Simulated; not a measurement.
**AlO (quartet): one geometry, many settings**

What do other methods and options give for AlO (quartet) at this geometry, and how long do they take?

Computed with an electronic-structure code, Gaussian basis. Level: the settings change from run to run.

18 further runs of the same task are left out: 5 for a known fault of the program, 5 that didn't finish, 8 set aside as unsound or not needed.

## 1. The geometry

The geometry is a PBE0/def2-TZVP stationary point (not a proven minimum) of the parent state, kept for this charge and spin.

2 atoms, charge 0, spin multiplicity 4.

Atoms are counted from 1 here; the program's logs count them from 0.

Bond lengths: Al1–O2 1.620 Å.

## 2. NEVPT2(7,6)/6-31G

File in.yaml:

```yaml
crystal:
  periodic: [false, false, false]
  atoms:
    - {symbol: Al, position_ang: [0.000000, 0.000000, 0.000000]}
    - {symbol: O, position_ang: [0.000000, 0.000000, 1.620001]}
basis:
  gaussian: {orbitals: 6-31G, fitting: {mean_field: def2-universal-jkfit}, point_charges: [{charge: -1.00, position_ang: [4.560, -0.177, 0.073]}]}
magnetization: {spin_polarized: false, initial_magnetization: 3}
correlation: {method: sc_nevpt2, electrons: valence, active_space: {window: {electrons: 7, orbitals: 6}}}
```

Run with:

```
$ dft run in.yaml --threads 1 --pin off --events-out ev --progress --plain --max-ram 2393MiB
```

The program printed:

```text
Functional definition: HF
  name "HF"
  cite "Fock, Z. Phys. 61, 126 (1930) doi:10.1007/BF01340294"
  parent pbe
  exchange = exact_x
  correlation = 0
205 factors; integrals over basis functions are off by at most 2.8e-3 eV
mean field evaluation 1: about -8614.2531 eV, gradient 1.2e1 eV
mean field evaluation 2: about -8615.0297 eV, gradient 6.3e0 eV
mean field evaluation 4: about -8615.2711 eV, gradient 5.4e-1 eV
mean field evaluation 8: about -8615.2744 eV, gradient 5.8e-2 eV
mean field evaluation 16: about -8615.5170 eV, gradient 5.2e-2 eV
mean field evaluation 32: about -8615.4562 eV, gradient 7.3e-1 eV
mean field evaluation 64: about -8615.3103 eV, gradient 3.3e-1 eV
mean field evaluation 96: about -8615.5169 eV, gradient 6.4e-2 eV
mean field -8615.51773404 eV, -316.6144369183 hartree, gradient 2.0e-6 eV, S^2 3.750000; 17 other end points of the search recorded, 0 dependent functions left out
reference -8615.51773404 eV, -316.6144369183 hartree; 12, 9 occupied and 10, 13 virtual orbitals, 205 factors
state -8615.98132685 eV, -316.6314736397 hartree
state -8615.98132685 eV, -316.6314736397 hartree; corrected -8618.10524831 eV, -316.7095263139 hartree
Total energy: -8618.10524831 eV, -316.7095263139 hartree
```

Wall time 0.9 s (1 thread of Arm Neoverse V1, shared host).

From the report: 90 determinants; active occupations 2.00, 1.98, 1.00, 1.00, 1.00, 0.02.

## 3. CISD/6-31G

File in.yaml:

```yaml
crystal:
  periodic: [false, false, false]
  atoms:
    - {symbol: Al, position_ang: [0.000000, 0.000000, 0.000000]}
    - {symbol: O, position_ang: [0.000000, 0.000000, 1.620001]}
basis:
  gaussian: {orbitals: 6-31G}
magnetization: {spin_polarized: false, initial_magnetization: 3}
hamiltonian: {pseudopotentials: {relativity: none}}
correlation: {active_space: {ras: {orbitals: [3, 3, 10], electrons: 9, max_holes: 2, max_particles: 2}, fixed_orbitals: true}}
```

Launched as before.

The program printed, cut to the lines that bear on the results:

```text
Functional definition: HF
  name "HF"
  cite "Fock, Z. Phys. 61, 126 (1930) doi:10.1007/BF01340294"
  parent pbe
[...]
214 factors; integrals over basis functions are off by at most 1.3e-4 eV
[...]
mean field -8615.26318847 eV, -316.6050825411 hartree, gradient 2.4e-6 eV, S^2 3.750000; 16 other end points of the search recorded, 0 dependent functions left out
reference -8615.26318847 eV, -316.6050825411 hartree; 12, 9 occupied and 10, 13 virtual orbitals, 214 factors
state -8618.10974595 eV, -316.7096915990 hartree
Total energy: -8618.10974595 eV, -316.7096915990 hartree
```

Wall time 1.1 s (1 thread of Arm Neoverse V1, shared host).

From the report: 3,231 determinants.

## 4. CCSD on ROHF/def2-SVP

File in.yaml:

```yaml
crystal:
  periodic: [false, false, false]
  atoms:
    - {symbol: Al, position_ang: [0.000000, 0.000000, 0.000000]}
    - {symbol: O, position_ang: [0.000000, 0.000000, 1.620001]}
basis:
  gaussian: {orbitals: def2-SVP}
magnetization: {spin_polarized: false, initial_magnetization: 3}
correlation: {method: ccsd, electrons: outside_noble_gas}
```

Launched as before.

The program printed, cut to the lines that bear on the results:

```text
Functional definition: HF
  name "HF"
  cite "Fock, Z. Phys. 61, 126 (1930) doi:10.1007/BF01340294"
  parent pbe
[...]
286 factors; integrals over basis functions are off by at most 5.2e-4 eV
[...]
mean field -8612.88869149 eV, -316.5178213867 hartree, gradient 2.6e-6 eV, S^2 3.750000; 18 other end points of the search recorded, 0 dependent functions left out
[...]
determinant -8612.88869149 eV, -316.5178213867 hartree, with singles and doubles -8617.75164834 eV, -316.6965317547 hartree
determinant -8612.60653267 eV, -316.5074522414 hartree, with singles and doubles -8617.43638653 eV, -316.6849460967 hartree
determinant -8611.43063849 eV, -316.4642389271 hartree, with singles and doubles -8616.28431822 eV, -316.6426083675 hartree
determinant -8609.67647843 eV, -316.3997747342 hartree, with singles and doubles -8614.79354650 eV, -316.5878235172 hartree
determinant -8608.86651186 eV, -316.3700090116 hartree, with singles and doubles -8613.60272642 eV, -316.5440616864 hartree
determinant -8612.88869149 eV, -316.5178213867 hartree, with singles and doubles -8617.76006097 eV, -316.6968409132 hartree
determinant -8612.60653267 eV, -316.5074522414 hartree, with singles and doubles -8617.44038086 eV, -316.6850928857 hartree
6 core orbitals not correlated: weight in the atoms' cores, before any rotation towards them, 1.000 or more for the frozen orbitals, at most 0.000 for the correlated occupied ones
reference -8612.88869149 eV, -316.5178213867 hartree; 6, 3 occupied and 20, 23 virtual orbitals, 286 factors
second order -4.36161756 eV of doubles, -0.07832558 eV of singles
cycle   1  -4.87136900 eV  change    4.9e-7 eV  update   2.2e-6
Total energy: -8617.76006049 eV, -316.6968408953 hartree
```

It took 2.2 s on 1 thread of Arm Neoverse V1, shared host.

From the report: correlation -4.8714 eV; T1 0.024; largest double amplitude 0.07.

## 5. CASCI(3,8)/6-31G

File in.yaml:

```yaml
crystal:
  periodic: [false, false, false]
  atoms:
    - {symbol: Al, position_ang: [0.000000, 0.000000, 0.000000]}
    - {symbol: O, position_ang: [0.000000, 0.000000, 1.620001]}
basis:
  gaussian: {orbitals: 6-31G}
magnetization: {spin_polarized: false, initial_magnetization: 3}
correlation: {active_space: {window: {electrons: 3, orbitals: 8}, fixed_orbitals: true}}
```

The command is unchanged.

The program printed, cut to the lines that bear on the results:

```text
Functional definition: HF
  name "HF"
  cite "Fock, Z. Phys. 61, 126 (1930) doi:10.1007/BF01340294"
  parent pbe
[...]
214 factors; integrals over basis functions are off by at most 1.3e-4 eV
[...]
mean field -8615.26318847 eV, -316.6050825411 hartree, gradient 2.4e-6 eV, S^2 3.750000; 16 other end points of the search recorded, 0 dependent functions left out
reference -8615.26318847 eV, -316.6050825411 hartree; 12, 9 occupied and 10, 13 virtual orbitals, 214 factors
state -8615.28305234 eV, -316.6058125248 hartree
Total energy: -8615.28305234 eV, -316.6058125248 hartree
```

It took 0.45 s on 1 thread of Arm Neoverse V1, shared host.

From the report: 13 determinants; active occupations 1.00, 1.00, 1.00, 0.00, 0.00, 0.00, 0.00, 0.00.

## 6. CASSCF(5,7)/def2-mTZVP

File in.yaml:

```yaml
crystal:
  periodic: [false, false, false]
  atoms:
    - {symbol: Al, position_ang: [0.000000, 0.000000, 0.000000]}
    - {symbol: O, position_ang: [0.000000, 0.000000, 1.620001]}
basis:
  gaussian: {orbitals: def2-mTZVP, point_charges: [{charge: -1.00, position_ang: [4.198, -0.843, -0.457]}]}
magnetization: {spin_polarized: false, initial_magnetization: 3}
correlation: {active_space: {window: {electrons: 5, orbitals: 7}}}
scf: {lower_state_search: off}
output: {forces: true}
```

Same command.

The program printed, cut to the lines that bear on the results:

```text
Functional definition: HF
  name "HF"
  cite "Fock, Z. Phys. 61, 126 (1930) doi:10.1007/BF01340294"
  parent pbe
[...]
402 factors; integrals over basis functions are off by at most 8.0e-4 eV
[...]
mean field -8618.13341427 eV, -316.7105613937 hartree, gradient 4.0e-6 eV, S^2 3.750000; 0 other end points of the search recorded, 0 dependent functions left out
reference -8618.13341427 eV, -316.7105613937 hartree; 12, 9 occupied and 34, 37 virtual orbitals, 402 factors
state -8618.92739499 eV, -316.7397396472 hartree
[...]
Total energy: -8618.92739499 eV, -316.7397396472 hartree
Atom 0 at     0.000000     0.000000     0.000000 Å, force     0.360395    -0.072371    -4.629095 eV/Å
Atom 1 at     0.000000     0.000000     1.620001 Å, force    -0.124532     0.025007     4.651476 eV/Å
Dipole moment:     0.201844    -0.040532    -0.434853 e Å
Checks for a lower state left out: stability, starts, cluster_reference, orbital_swaps, neighbouring_geometries, increment
```

Wall time 1.2 s (1 thread of Arm Neoverse V1, shared host).

From the report: 245 determinants; active occupations 1.98, 1.00, 1.00, 1.00, 0.01, 0.00, 0.00.

## 7. MRCISD+Q(relaxed)(5,7)/def2-SVP

File in.yaml:

```yaml
crystal:
  periodic: [false, false, false]
  atoms:
    - {symbol: Al, position_ang: [0.000000, 0.000000, 0.000000]}
    - {symbol: O, position_ang: [0.000000, 0.000000, 1.620001]}
basis:
  gaussian: {orbitals: def2-SVP}
magnetization: {spin_polarized: false, initial_magnetization: 3}
correlation: {method: fic_mrcisd_q_relaxed, electrons: valence, active_space: {window: {electrons: 5, orbitals: 7}, states: [{multiplicity: 4, weights: [1, 1, 0.5, 1]}]}}
```

Launched as before.

The program printed:

```text
Functional definition: HF
  name "HF"
  cite "Fock, Z. Phys. 61, 126 (1930) doi:10.1007/BF01340294"
  parent pbe
  exchange = exact_x
  correlation = 0
485 factors; integrals over basis functions are off by at most 1.2e-7 eV
mean field evaluation 1: about -8611.6034 eV, gradient 1.3e1 eV
mean field evaluation 2: about -8611.6297 eV, gradient 1.3e1 eV
mean field evaluation 4: about -8612.5668 eV, gradient 2.6e0 eV
mean field evaluation 8: about -8612.6065 eV, gradient 1.4e-1 eV
mean field evaluation 16: about -8612.6537 eV, gradient 4.1e-1 eV
mean field evaluation 32: about -8612.6067 eV, gradient 1.7e-4 eV
mean field evaluation 64: about -8611.8339 eV, gradient 1.1e1 eV
mean field evaluation 96: about -8608.7191 eV, gradient 4.0e0 eV
mean field evaluation 128: about -8612.8412 eV, gradient 7.7e-1 eV
mean field evaluation 160: about -8608.8666 eV, gradient 3.9e-3 eV
mean field evaluation 192: about -8612.7020 eV, gradient 7.0e0 eV
mean field evaluation 224: about -8612.8888 eV, gradient 9.9e-6 eV
mean field -8612.88881127 eV, -316.5178257886 hartree, gradient 5.6e-6 eV, S^2 3.750000; 17 other end points of the search recorded, 0 dependent functions left out
reference -8612.88881127 eV, -316.5178257886 hartree; 12, 9 occupied and 20, 23 virtual orbitals, 485 factors
state -8613.70880899 eV, -316.5479601488 hartree
state -8613.36305184 eV, -316.5352538080 hartree
state -8613.36305184 eV, -316.5352538080 hartree
state -8613.09744915 eV, -316.5254930892 hartree
contracted CI cycle   1: correlation -0.00000000 eV, -0.0000000000 hartree, residual 2.16e1 eV
contracted CI cycle   2: correlation -3.98868500 eV, -0.1465814699 hartree, residual 3.05e0 eV
contracted CI cycle   3: correlation -4.10664798 eV, -0.1509165298 hartree, residual 1.06e0 eV
contracted CI cycle   4: correlation -4.12346126 eV, -0.1515344065 hartree, residual 4.14e-1 eV
contracted CI cycle   5: correlation -4.12627700 eV, -0.1516378829 hartree, residual 1.87e-1 eV
contracted CI cycle   6: correlation -4.12696264 eV, -0.1516630797 hartree, residual 8.96e-2 eV
contracted CI cycle   7: correlation -4.12709766 eV, -0.1516680415 hartree, residual 3.44e-2 eV
contracted CI cycle   8: correlation -4.12711683 eV, -0.1516687459 hartree, residual 1.27e-2 eV
contracted CI cycle   9: correlation -4.12711928 eV, -0.1516688360 hartree, residual 4.36e-3 eV
contracted CI cycle  10: correlation -4.12711958 eV, -0.1516688473 hartree, residual 1.55e-3 eV
contracted CI cycle  11: correlation -4.12711963 eV, -0.1516688490 hartree, residual 6.34e-4 eV
state -8613.70880899 eV, -316.5479601488 hartree; corrected -8618.04926391 eV, -316.7074689249 hartree
contracted CI cycle   1: correlation 0.00000000 eV, 0.0000000000 hartree, residual 2.16e1 eV
contracted CI cycle   2: correlation -3.95422447 eV, -0.1453150689 hartree, residual 3.03e0 eV
contracted CI cycle   3: correlation -4.06797268 eV, -0.1494952384 hartree, residual 1.06e0 eV
contracted CI cycle   4: correlation -4.08421687 eV, -0.1500922015 hartree, residual 4.21e-1 eV
contracted CI cycle   5: correlation -4.08708038 eV, -0.1501974338 hartree, residual 1.91e-1 eV
contracted CI cycle   6: correlation -4.08780693 eV, -0.1502241340 hartree, residual 9.05e-2 eV
contracted CI cycle   7: correlation -4.08793734 eV, -0.1502289262 hartree, residual 3.22e-2 eV
contracted CI cycle   8: correlation -4.08795292 eV, -0.1502294989 hartree, residual 1.11e-2 eV
contracted CI cycle   9: correlation -4.08795450 eV, -0.1502295570 hartree, residual 3.42e-3 eV
contracted CI cycle  10: correlation -4.08795466 eV, -0.1502295628 hartree, residual 1.07e-3 eV
contracted CI cycle  11: correlation -4.08795468 eV, -0.1502295634 hartree, residual 3.07e-4 eV
contracted CI cycle   1: correlation 0.00000000 eV, 0.0000000000 hartree, residual 2.16e1 eV
contracted CI cycle   2: correlation -3.95422447 eV, -0.1453150689 hartree, residual 3.03e0 eV
contracted CI cycle   3: correlation -4.06825407 eV, -0.1495055796 hartree, residual 1.05e0 eV
contracted CI cycle   4: correlation -4.08431814 eV, -0.1500959233 hartree, residual 4.15e-1 eV
contracted CI cycle   5: correlation -4.08711280 eV, -0.1501986249 hartree, residual 1.88e-1 eV
contracted CI cycle   6: correlation -4.08781307 eV, -0.1502243594 hartree, residual 8.89e-2 eV
contracted CI cycle   7: correlation -4.08793846 eV, -0.1502289677 hartree, residual 3.12e-2 eV
contracted CI cycle   8: correlation -4.08795311 eV, -0.1502295060 hartree, residual 1.05e-2 eV
contracted CI cycle   9: correlation -4.08795453 eV, -0.1502295580 hartree, residual 3.15e-3 eV
contracted CI cycle  10: correlation -4.08795466 eV, -0.1502295629 hartree, residual 1.00e-3 eV
state -8613.36305184 eV, -316.5352538080 hartree; corrected -8617.65493575 eV, -316.6929776324 hartree
state -8613.36305184 eV, -316.5352538080 hartree; corrected -8617.65493575 eV, -316.6929776324 hartree
contracted CI cycle   1: correlation 0.00000000 eV, 0.0000000000 hartree, residual 2.16e1 eV
contracted CI cycle   2: correlation -3.96057544 eV, -0.1455484627 hartree, residual 3.09e0 eV
contracted CI cycle   3: correlation -4.08013030 eV, -0.1499420231 hartree, residual 1.12e0 eV
contracted CI cycle   4: correlation -4.09854074 eV, -0.1506185942 hartree, residual 4.63e-1 eV
contracted CI cycle   5: correlation -4.10200848 eV, -0.1507460312 hartree, residual 2.19e-1 eV
contracted CI cycle   6: correlation -4.10287823 eV, -0.1507779937 hartree, residual 9.57e-2 eV
contracted CI cycle   7: correlation -4.10302427 eV, -0.1507833609 hartree, residual 3.53e-2 eV
contracted CI cycle   8: correlation -4.10304360 eV, -0.1507840711 hartree, residual 1.36e-2 eV
contracted CI cycle   9: correlation -4.10304615 eV, -0.1507841650 hartree, residual 5.00e-3 eV
contracted CI cycle  10: correlation -4.10304656 eV, -0.1507841798 hartree, residual 2.13e-3 eV
contracted CI cycle  11: correlation -4.10304663 eV, -0.1507841826 hartree, residual 8.57e-4 eV
state -8613.09744915 eV, -316.5254930892 hartree; corrected -8617.41037906 eV, -316.6839903399 hartree
an earlier search ended where averaged states of different weights were degenerate, so these states were given the mean of their weights and the orbitals were optimised with it
Total energy: -8617.69772760 eV, -316.6945502038 hartree
```

It took 6 s on 1 thread of Arm Neoverse V1, shared host.

From the report: 69 determinants; active occupations (of the averaged states) 1.49, 1.49, 1.00, 0.50, 0.50, 0.01, 0.01.

(Part 1 of 2 ends here.)
